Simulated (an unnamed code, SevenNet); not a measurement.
Ladder of methods for the elastic constant C44 of grey tin (α-Sn)

Reference value: 36.2 GPa (measured, low temperature, zero-point motion not removed; as tabulated in Tanner et al. (2021), arXiv:2110.11888).

```
level (code)           value (GPa)  cell (Å³/atom)  difference (%)
---------------------  -----------  --------------  --------------
SevenNet-l3i5                 5.97           36.82             -84
LDA (unnamed code)                  29.8           33.89           -17.7
BLYP (unnamed code)                 22.0           39.52             -39
PBE (unnamed code)                  25.8           36.84             -29
PBEsol (unnamed code)               28.0           34.94             -23
PBEsol+SOC (unnamed code)           27.6           34.96             -24
revPBE (unnamed code)               25.1           37.77             -31
PBE-D3(BJ) (unnamed code)           27.1           35.47             -25
r²SCAN+rVV10 (unnamed code)         32.1           34.84           -11.3
```

Of the ranked levels r²SCAN+rVV10 (-11.3 %) comes nearest. Among them SevenNet-l3i5 (-84 %) misses by most. All 9 levels lie below the reference.

The reference isn't brought to a static lattice, while the calculations are for one, so the differences are not the levels' errors alone.  LDA, BLYP, PBE, PBEsol, PBEsol+SOC, revPBE, PBE-D3(BJ), r²SCAN+rVV10: the solid has no gap at this level, which affects its response. PBE-D3(BJ): the dispersion coefficients are held fixed in the derivatives. Each level is taken at its own relaxed cell. Cutoffs differ between the levels. The unnamed code's density-functional and Hartree–Fock values are scalar-relativistic unless marked +SOC, with PAW data made under PBE.

Machine-learned potentials (SevenNet-l3i5) are trained on DFT data: a solid inside that data is no test of them.

Differences are worked out from the printed values.

The unnamed code is an electronic-structure program.
